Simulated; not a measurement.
With the unnamed program at the PBEsol level (PAW), Au in the fcc (Cu type) structure (Fm-3m) relaxes to a = 4.082 Å. Au has 12 nearest neighbours from 2.89 Å (cuboctahedral).

Electronic character: metallic (no gap). Gap from PBEsol with spin–orbit coupling: none (metallic).

An equation-of-state fit gives a bulk modulus of 1740 kbar. The relaxed-ion elastic constants in GPa are C11 = 194, C12 = 167, C44 = 35.7. The elastic constants imply a Debye temperature near 148 K. The phonon dispersion is stable (no imaginary branch).

Measured, for comparison: a (Å) 4.062 [static lattice; 0 K; as given in Daniel Mejia-Rodriguez, S. B. Trickey, Physical review. B. (2018), arXiv:1807.09216] against 4.082; B₀ (GPa) 182 [static lattice; 0 K; as given in Daniel Mejia-Rodriguez, S. B. Trickey, Physical review. B. (2018), arXiv:1807.09216] against 174; C11 (GPa) 202 [0 K or low temperature; 0 K; as given in Cristiano Malica, Andrea Dal Corso, Journal of Physics Condensed Matter (2021), arXiv:2109.00459] against 194. The calculation is for a static lattice.

Symmetry was held in the PBEsol relaxation. As this level gives no gap, shear constants depend on the k-mesh and smearing (Fermi–Dirac, 0.1 eV here). As this level gives no gap, phonon frequencies hold no LO–TO term and depend on the k-mesh and smearing (Fermi–Dirac, 0.1 eV here). Spin–orbit coupling is left out wherever it is not named.

Potentials: the earlier of the program's two PAW sets. The files were generated under PBE; for other functionals the program regenerates the frozen cores, and for LDA and PBEsol the local potential too.
